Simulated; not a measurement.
1T (CdI2-type) ZrS2, treated with rVV10 (PAW).

Run with plane-wave cutoff 520 eV, 12×12×6 k mesh (along the axes of the cell as run), Fermi–Dirac smearing 0.01 eV, scalar-relativistic PAW data made under PBE.

Cell (relaxed at this level):

```yaml
crystal:
  lattice:
    - [1.85115, -3.20629, 0.00000]
    - [1.85115, 3.20629, 0.00000]
    - [0.00000, 0.00000, 5.83083]
  atoms:
    - { symbol: Zr, position: [0.00000, 0.00000, 0.00000] }
    - { symbol: S, position: [0.33333, 0.66667, 0.25026] }
    - { symbol: S, position: [0.66667, 0.33333, 0.74974] }
```

**Question.** What does this level give for the bulk modulus, band gap and smallest direct gap on the k points sampled?

**Answer.** 
bulk modulus: 32.7 GPa
band gap: 0.82 eV
smallest direct gap on the k points sampled: 1.42 eV

Measured, for comparison: band gap 1.7 eV (temperature not stated, not corrected to a static lattice, fundamental, indirect, our sources range from 1.68 to 1.78; as tabulated in Rybak et al. (2022), arXiv:2210.12074).

Note: the bulk modulus comes from volumes at which shape and atoms were relaxed.

Spin–orbit coupling is not included.

It cost about 4 core-minutes (a rough figure) of CPU time.
